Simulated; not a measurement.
Q: AgF (rock salt, Fm-3m) is relaxed with the unnamed program at the PBE level (PAW). What lattice parameters of the conventional cell result?

A: a = 5.023 Å.

Q: Is it a metal or does it have a gap at this level?

A: No gap at this level.

Measured, for comparison: gap (eV) 2.80 [0 K or low temperature; 5 K; as given in arXiv:1206.3780] against 0.00 (no spin–orbit coupling). The calculation is for a static lattice.

The workflow started from an entry of the Crystallography Open Database (COD). Its standing as an ambient phase is unchecked. The cell was relaxed with PBE under the symmetry of its start; its stability against distortions is not shown here. No spin polarisation was allowed. Spin–orbit coupling is left out wherever it is not named.

Potentials: the later of the program's two PAW sets.
